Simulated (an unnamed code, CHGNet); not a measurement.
# Rock-salt HfC, formation enthalpy

Reference value: -1.171 ± 0.03 eV/atom (measured, 298 K, copied from a table, unchecked, not corrected to a static lattice; as tabulated in Wang et al. (2021), doi:10.1038/s41598-021-94550-5).

| level (code) | value (eV/atom) | difference (eV/atom) |
|---|---|---|
| CHGNet-r²SCAN | -1.127 | +0.044 |
| LDA (unnamed code) | -1.018 | +0.153 |
| PBE (unnamed code) | -0.918 | +0.253 |
| RPBE (unnamed code) | -0.874 | +0.297 |
| PBEsol-D3(BJ) (unnamed code) | -1.050 | +0.121 |
| r²SCAN+rVV10 (unnamed code) | -1.122 | +0.049 |
| r²SCANh (unnamed code) | -1.103 | +0.068 |

Once the reference is moved by up to 0.100 eV/atom (a margin picked here for doubts on the reference and the settings, and for temperature and zero-point motion) and values within 0.010 eV/atom count as equal, the nearest can be CHGNet-r²SCAN (+0.044 eV/atom), r²SCAN+rVV10 (+0.049 eV/atom), r²SCANh (+0.068 eV/atom) or PBEsol-D3(BJ) (+0.121 eV/atom). Farthest off among them: RPBE (+0.297 eV/atom).

The reference isn't brought to a static lattice, while the calculations are for one, so the differences are not the levels' errors alone.  Density-functional levels without +SOC have no spin–orbit coupling, which shifts binding energies of heavy elements. Each level is taken at its own relaxed cell. Cutoffs and k meshes differ between the levels. The unnamed code's density-functional and Hartree–Fock values are scalar-relativistic unless marked +SOC, with PAW data made under PBE.

Machine-learned potentials (CHGNet-r²SCAN) are trained on DFT data: a solid inside that data is no test of them.

Differences are worked out from the printed values.

The unnamed code is a quantum-chemistry and plane-wave program.
